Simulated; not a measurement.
# CuCl: computed property card

CuCl:
```xyz
2
Lattice="0.0000 2.7116 2.7116 2.7116 0.0000 2.7116 2.7116 2.7116 0.0000" Properties=species:S:1:pos:R:3 pbc="T T T"
Cu     0.0000     0.0000     0.0000
Cl     4.0674     4.0674     4.0674
```

Space group F-43m (No. 216), zinc blende; conventional cell a = 5.423 Å, b = 5.423 Å, c = 5.423 Å, α = 90.00°, β = 90.00°, γ = 90.00°.

Method: plane-wave PAW PBE. Geometry: relaxed at this level of theory. Other levels are named where they apply.

Cell and energy:

```yaml
volume_per_atom: 19.94 Å³
density: 4.12 g/cm³
Formation energy from the elements (no fitted shifts): -0.38 eV/atom
```

Electronic structure:

```yaml
band_gap: 0.52 eV (direct)
valence_band_maximum: at Γ
conduction_band_minimum: at Γ
electron_effective_mass: 0.22 mₑ (isotropic)
Hole effective mass, band 1 of 3 at the edge: 1.6 along [100], 6.6 along [110], 3.2 along [111] (mₑ)
Hole effective mass, band 2 of 3 at the edge: 1.6 along [100], 1.6 along [110], 3.2 along [111] (mₑ)
Hole effective mass, band 3 of 3 at the edge: 0.39 along [100], 0.33 along [110], 0.31 along [111] (mₑ)
```

Mechanics:

```yaml
Bulk modulus (Birch–Murnaghan fit): 48.9 GPa
Pressure derivative B′: 5.1
```

Measured values beside these (the calculation is for a static lattice, so differences also hold thermal and zero-point effects unless the basis says static lattice):

| quantity | measured | PBE | basis and source |
|---|---|---|---|
| gap (eV) | 3.39 | 0.52 | 0 K or low temperature; 2 K; as given in arXiv:1206.3780 |
| a (Å) | 5.409 | 5.423 | 0 K or low temperature; extrapolated to low temperature; as given in arXiv:1206.3780 |
| B₀ (GPa) | 38.1 | 48.9 | temperature not stated; as given in Abhijith M. Gopakumar, M. K. Gupta, R. Mittal et al., Physical Chemistry Chemical Physics (2017), arXiv:1612.07068 |
| ΔH_f (eV/atom) | -0.71 | -0.38 | room temperature; 298 K; as given in CRC Handbook of Chemistry and Physics, Standard Thermodynamic Properties of Chemical Substances |

Symmetry was held in the PBE relaxation. No spin polarisation was allowed. The references are the lowest solids computed at this level, not always the standard phases (solids in place of the gases).

Potentials: the earlier of the program's two PAW sets.
